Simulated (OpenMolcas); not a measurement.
# CH3Cl (chloromethane): B3PW91/def2-SVP

Aim: the vertical electron affinity of CH3Cl (chloromethane) at B3PW91/def2-SVP, from 2 runs. 

The calculation is run with OpenMolcas 26.06.

**Experimental background.**

NIST CCCBDB quotes, for the gas: dipole moment 1.87 D.

How close the calculation comes is told below.

**1. The molecule**

CH3Cl: 5 atoms, total charge 0, spin state singlet. As SMILES, `CCl`. Geometry: relaxed at PBE0-D4/def2-TZVP.

Bond lengths: C1–Cl2 1.773 Å, C1–H3 1.087 Å, C1–H4 1.088 Å, C1–H5 1.088 Å. Angles: Cl2–C1–H3 108.7°, Cl2–C1–H4 108.7°, Cl2–C1–H5 108.6°, H3–C1–H4 110.3°, H3–C1–H5 110.3°, H4–C1–H5 110.3°.

**2. The energy at B3PW91/def2-SVP**

coord.xyz

```xyz
5

C     -0.120900     0.010000     0.051300
Cl     1.469400    -0.290800    -0.672500
H     -0.284800    -0.715400     0.844700
H     -0.880000    -0.097100    -0.720100
H     -0.133800     1.019700     0.455100
```

job.input

```
* CH3Cl Kohn-Sham DFT

&gateway
 baslib=$CurrDir
 coord=coord.xyz
 basis=def2-SVP
 group=NoSym

&seward

&scf
 ksdft=HYB_GGA_XC_B3PW91
 prorbitals=0
```

The basis set def2-SVP is read from a file made from the Basis Set Exchange's data (not shown).

Command:

```
$ export MOLCAS_MEM=1860
$ pymolcas job.input > job.log
```

What it wrote (excerpt; [...] marks lines left out):

```text
--- Start Module: gateway ---
[...]
--- Stop Module: gateway /rc=_RC_ALL_IS_WELL_ ---
--- Start Module: seward ---
[...]
      Basis functions           47
--- Stop Module: seward /rc=_RC_ALL_IS_WELL_ ---
--- Start Module: scf ---
[...]
       Convergence after   9 Iterations
[...]
::    Total KS-DFT energy                            -499.8817651130
[...]
      Total spin, S                                     0.0000000000
[...]
      Total electronic charge=   26.000000
      Total            charge=   -0.000000
[...]
      Dipole Moment (debye):
      Origin of the operator (angstrom)=    0.9726   -0.1968   -0.4464
                   X= -1.6774E+00               Y=  3.1734E-01               Z=  7.6342E-01           Total=  1.8701E+00
      Quadrupole Moment (debye*angstrom):
[...]
--- Stop Module: scf /rc=_RC_ALL_IS_WELL_ ---
[...]
```

Run time: 3.3 s. Hardware: 1 thread of Arm Neoverse V1, shared host; peak memory 0.38 GiB.

**3. The doublet anion at the same level**

coord.xyz is that of step 2.

job.inp

```
* CH3Cl Kohn-Sham DFT
&GATEWAY
BasLib = $CurrDir
Coord = coord.xyz
Basis = def2-SVP
Group = NoSym
&SEWARD
&SCF
UHF
Charge = -1
Spin = 2
KSDFT = HYB_GGA_XC_B3PW91
PrOrbitals = 0
```

The basis set def2-SVP is read from a file made from the Basis Set Exchange's data (not shown).

Command:

```
$ export MOLCAS_MEM=1860
$ pymolcas job.inp > job.log
```

What it wrote (excerpt; [...] marks lines left out):

```text
--- Start Module: gateway ---
[...]
--- Stop Module: gateway /rc=_RC_ALL_IS_WELL_ ---
--- Start Module: seward ---
[...]
      Basis functions           47
--- Stop Module: seward /rc=_RC_ALL_IS_WELL_ ---
--- Start Module: scf ---
[...]
       Convergence after  16 Iterations
[...]
::    Total KS-DFT energy                            -499.7575946805
[...]
      Total spin, S                                     0.5005816682
[...]
      Total electronic charge=   27.000000
      Total            charge=   -1.000000
[...]
      Dipole Moment (debye):
      Origin of the operator (angstrom)=    0.9726   -0.1968   -0.4464
                   X=  3.7972E+00               Y= -7.1841E-01               Z= -1.7277E+00           Total=  4.2332E+00
      Center of Charge (angstrom)
[...]
--- Stop Module: scf /rc=_RC_ALL_IS_WELL_ ---
[...]
```

It took 6 s on 1 thread of Arm Neoverse V1, shared host; peak memory 0.38 GiB.

**4. What came out**

Level: B3PW91/def2-SVP.

```
                                         quantity          value
                      singlet CH3Cl: total energy  -499.88177 Eh
                     singlet CH3Cl: dipole moment         1.87 D
                       singlet CH3Cl: HOMO energy       -7.94 eV
                       singlet CH3Cl: LUMO energy        1.23 eV
                     singlet CH3Cl: HOMO–LUMO gap        9.17 eV
                      doublet anion: total energy  -499.75759 Eh
doublet anion: HOMO energy (highest over α and β)        5.38 eV
 doublet anion: LUMO energy (lowest over α and β)        7.48 eV
                              doublet anion: ⟨S²⟩          0.751
vertical electron affinity (to the doublet anion)      -3.379 eV
```

**Reading.** The anion lies 3.38 eV (78 kcal/mol) above the neutral: the electron isn't bound at this level, and such a value depends on the basis. Without diffuse functions anions come out too high. Mulliken charges (singlet CH3Cl) run from -0.20 on Cl2 to +0.09 on H3; they depend strongly on the basis. At B3PW91/def2-SVP: The measured dipole moment is 1.87 D (NIST CCCBDB); the computed value is within 0.01 D. Mulliken charges (doublet anion) run from -0.45 on Cl2 to +0.55 on C1; they depend strongly on the basis. The HOMO (doublet anion) lies at positive energy, 5.38 eV; only total energies tell whether the electron is bound.
